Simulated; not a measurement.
Volume per atom of some elemental solids other than molecular ones

Method: r²SCAN-D4 (PAW). In at least some of these runs an interatomic distance lies near a switch of the dispersion term, which can move the relaxed cell and so its volume. References are measured values corrected to a static lattice or taken at low temperature (these still hold zero-point motion). The table is a random draw of 8 from 14 solids with such references.

Values in Å³/atom.

| solid | reference | r²SCAN-D4 | error (%) |
|---|---|---|---|
| hcp Hf | 22.30† | 22.28 | -0.1 |
| hcp Y | 32.95† | 33.29 | +1.0 |
| hcp Tl | 27.99† | 29.63 | +5.9 |
| hcp Re | 14.62† | 14.63 | +0.1 |
| hcp Co | 10.96† | 10.55 | -3.7 |
| body-centred tetragonal In | 25.70† | 25.86 | +0.6 |
| hcp Cd | 21.01† | 21.55 | +2.6 |
| hcp Os | 13.85† | 13.95 | +0.7 |

Over these 8 solids the mean error is +0.9 %, the mean absolute error 1.8 % (median 0.9 %), and the worst case hcp Tl at +5.9 % (its reference is marked and can be at fault); the value is too high in 6 of 8 cases. Over all 14 the mean error is +0.1 % and the mean absolute error 1.6 % (median 0.9 %).

All these references are brought to a static lattice.

Spin–orbit coupling is left out, also for the solids with elements from indium on (hcp Hf, hcp Tl, hcp Re, body-centred tetragonal In, hcp Os); its size isn't shown.

† marks references with one source in our tables, § those from which another value on file, of any temperature, differs by over 15 %.

Differences are worked out from the printed values.

The program's density-functional and Hartree–Fock values are scalar-relativistic unless marked +SOC, with PAW data made under PBE.

The program's runs of these crystals have no spin polarisation, but for hcp Co. A magnetic state wasn't tried for hcp Y with meta-GGA or hybrid levels, which favour moments.

Density-functional runs with spin start from parallel moments for hcp Co.

Not in this set, of the elemental solids other than molecular ones with a reference value in our tables and a result at some level: α-phase B, for a published cell of unstated conditions; 2 for a cell known from the COD alone (C (R-3m, No. 166, 4 atoms in the cell; start COD 1000065), C (R-3m, No. 166, 8 atoms in the cell; start COD 1541795)); 1 for a reference at room or unstated temperature (hcp Lu). These can be a level's worst cases. Values held back for tests aren't counted. Layered and molecular crystals are counted apart. The metals Ce to Yb are counted apart.

References as tabulated in Lejaeghere et al. (2013), arXiv:1204.2733.
